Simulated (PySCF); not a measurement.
# SVWN5/STO-3G run of H2CO (formaldehyde)

Aim: the vertical ionisation energy of H2CO (formaldehyde) at SVWN5/STO-3G, from 2 runs. The job is set up through a Python script.

The results are computed with PySCF 2.14.0.

13 further runs of the same task are left out: 2 that didn't finish, 11 set aside as unsound or not needed.

**The experiment to reproduce.**

NIST CCCBDB quotes, for the gas: vertical ionisation energy 10.88 eV.

The results are compared with them further down.

## Step 1: The system as given

H2CO: 4 atoms, total charge 0, spin state singlet. SMILES: `C=O`. Geometry: relaxed at PBE0-D4/def2-TZVP.

Bond lengths: C1–O2 1.195 Å, C1–H3 1.109 Å, C1–H4 1.109 Å. Angles: O2–C1–H3 122.0°, O2–C1–H4 122.0°, H3–C1–H4 116.0°.

## Step 2: A single-point energy at SVWN5/STO-3G

mol.xyz

```xyz
4
CH2O
C     -0.002800    -0.002200    -0.003300
O      0.692000     0.544400     0.801300
H     -0.544800     0.559700    -0.790500
H     -0.144300    -1.101900    -0.007500
```

calc.py

```python
from pyscf import gto, dft

mol = gto.Mole()
mol.atom = 'mol.xyz'
mol.basis = 'sto-3g'
mol.verbose = 4
mol.max_memory = 1860
mol.build()

mf = dft.RKS(mol)
mf.xc = 'svwn'
mf.conv_tol = 1e-10
mf.grids.level = 5
mf.kernel()
if not mf.converged:
    mf = mf.newton().run(mf.mo_coeff, mf.mo_occ)

e_final = mf.e_tot
print(f'total energy: {e_final:.8f} hartree')
```

On the command line:

```console
$ OMP_NUM_THREADS=1 python calc.py
```

Log:

```text
PySCF version 2.14.0

[INPUT] num. atoms = 4
[INPUT] num. electrons = 16
[INPUT] charge = 0
[INPUT] spin (= nelec alpha-beta = 2S) = 0
[INPUT] symmetry False subgroup None
[INPUT] Mole.unit = angstrom
[INPUT] Symbol           X                Y                Z      unit          X                Y                Z       unit  Magmom
[INPUT]  1 C     -0.002800000000  -0.002200000000  -0.003300000000 AA   -0.005291233149  -0.004157397474  -0.006236096211 Bohr   0.0
[INPUT]  2 O      0.692000000000   0.544400000000   0.801300000000 AA    1.307690478199   1.028766902213   1.514237543614 Bohr   0.0
[INPUT]  3 H     -0.544800000000   0.559700000000  -0.790500000000 AA   -1.029522792663   1.057679711919  -1.493828501469 Bohr   0.0
[INPUT]  4 H     -0.144300000000  -1.101900000000  -0.007500000000 AA   -0.272687479775  -2.082289216658  -0.014172945934 Bohr   0.0

nuclear repulsion = 31.4580732013033
number of shells = 8
number of NR pGTOs = 36
number of NR cGTOs = 12
basis = sto-3g
ecp = {}

******** <class 'pyscf.dft.rks.RKS'> ********
method = RKS
initial guess = minao
damping factor = 0
level_shift factor = 0
DIIS = <class 'pyscf.scf.diis.CDIIS'>
diis_start_cycle = 1
diis_space = 8
diis_damp = 0
SCF conv_tol = 1e-10
SCF conv_tol_grad = None
SCF max_cycles = 50
direct_scf = True
direct_scf_tol = 1e-13
XC library pyscf.dft.libxc version 7.0.0
    S. Lehtola, C. Steigemann, M. J.T. Oliveira, and M. A.L. Marques.,  SoftwareX 7, 1–5 (2018)
XC functionals = svwn
    P. A. M. Dirac.,  Math. Proc. Cambridge Philos. Soc. 26, 376 (1930)
    F. Bloch.,  Z. Phys. 57, 545 (1929)
    S. H. Vosko, L. Wilk, and M. Nusair.,  Can. J. Phys. 58, 1200 (1980)
radial grids:
    Treutler-Ahlrichs [JCP 102, 346 (1995); DOI:10.1063/1.469408] (M4) radial grids

becke partition: Becke, JCP 88, 2547 (1988); DOI:10.1063/1.454033
pruning grids: <function nwchem_prune>
grids dens level: 5
symmetrized grids: False
atomic radii adjust function: <function treutler_atomic_radii_adjust>
small_rho_cutoff = 0
Set gradient conv threshold to 1e-05
Initial guess from minao.
tot grids = 133040
init E= -112.239710520915
  HOMO = -0.238336680325101  LUMO = -0.0382836581931542  gap/eV = 5.44372
cycle= 1 E= -111.915015737187  delta_E= 0.325  |g|= 0.597  |ddm|= 2.56
  HOMO = 0.0492519299535161  LUMO = 0.148930358917266  gap/eV = 2.71239
cycle= 2 E= -111.228348877457  delta_E= 0.687  |g|= 1.68  |ddm|= 2.53
  HOMO = -0.0913685861540878  LUMO = 0.0372217646770985  gap/eV = 3.49912
cycle= 3 E= -112.028480439433  delta_E= -0.8  |g|= 0.0989  |ddm|=  1.8
  HOMO = -0.0988115856750892  LUMO = 0.0288167483204337  gap/eV = 3.47294
cycle= 4 E= -112.031273550573  delta_E= -0.00279  |g|= 0.0108  |ddm|= 0.0923
  HOMO = -0.0998988613148283  LUMO = 0.0281026821824382  gap/eV = 3.48310
cycle= 5 E= -112.03130608467  delta_E= -3.25e-05  |g|= 0.00129  |ddm|= 0.0105
  HOMO = -0.0999345407031628  LUMO = 0.0281176317559315  gap/eV = 3.48448
cycle= 6 E= -112.031306483898  delta_E= -3.99e-07  |g|= 0.000484  |ddm|= 0.000801
  HOMO = -0.0999860403643273  LUMO = 0.0280862118980996  gap/eV = 3.48502
cycle= 7 E= -112.031306552006  delta_E= -6.81e-08  |g|= 7.59e-06  |ddm|= 0.000521
  HOMO = -0.0999835854761597  LUMO = 0.028088663031903  gap/eV = 3.48502
cycle= 8 E= -112.031306552026  delta_E= -2.04e-11  |g|= 1.71e-06  |ddm|= 1.38e-05
  HOMO = -0.0999840227963849  LUMO = 0.0280886293391307  gap/eV = 3.48503
Extra cycle  E= -112.03130655202  delta_E= 5.71e-12  |g|= 4.86e-06  |ddm|= 6.52e-06
converged SCF energy = -112.03130655202
total energy: -112.03130655 hartree
```

Wall time 1.2 s (1 thread of Intel Xeon Platinum 8488C (Sapphire Rapids), shared host); peak memory 0.13 GiB.

## Step 3: The doublet cation, same level

job.py

```python
from pyscf import gto, dft

system = gto.M(
    atom='''
C     -0.005291    -0.004157    -0.006236
O      1.307690     1.028767     1.514238
H     -1.029523     1.057680    -1.493829
H     -0.272687    -2.082289    -0.014173
''',
    max_memory=1860,
    basis='sto-3g',
    charge=1,
    spin=1,
    verbose=3,
    unit='bohr',
)

mf = dft.UKS(system)
mf.xc = 'svwn'
mf.conv_tol = 1e-10
mf.grids.level = 5
mf.kernel()
if not mf.converged:
    mf = mf.newton().run(mf.mo_coeff, mf.mo_occ)

e_final = mf.e_tot
print('E(%s) = %.9f' % ('SVWN5', e_final))
```

On the command line:

```console
$ OMP_NUM_THREADS=1 python job.py
```

Log:

```text
converged SCF energy = -111.706450100148  <S^2> = 0.7548005  2S+1 = 2.0047948
E(SVWN5) = -111.706450100
```

It took 1.5 s on 1 thread of Intel Xeon Platinum 8488C (Sapphire Rapids), shared host; peak memory 0.13 GiB.

## Step 4: Results

Level: SVWN5/STO-3G.

| quantity | value |
| --- | --- |
| singlet H2CO: total energy | -112.03131 Eh |
| singlet H2CO: dipole moment | 1.26 D |
| singlet H2CO: HOMO energy | -2.72 eV |
| singlet H2CO: LUMO energy | 0.76 eV |
| singlet H2CO: HOMO–LUMO gap | 3.49 eV |
| doublet cation: total energy | -111.70645 Eh |
| doublet cation: HOMO energy (highest over α and β) | -16.69 eV |
| doublet cation: LUMO energy (lowest over α and β) | -14.81 eV |
| doublet cation: ⟨S²⟩ | 0.755 |
| vertical ionisation energy (to the doublet cation) | 8.840 eV |

**Reading.** Removing an electron at fixed nuclei costs 8.84 eV (204 kcal/mol). −ε(HOMO) before ionisation, 2.72 eV, is 6.12 eV below this ionisation energy. The measured vertical value is 10.88 eV (NIST CCCBDB): this level is 2.04 eV (19 %) too low. In a minimal basis such a difference can be off by several eV, whatever the method. Mulliken charges (doublet cation) run from +0.13 on C1 to +0.32 on H3.
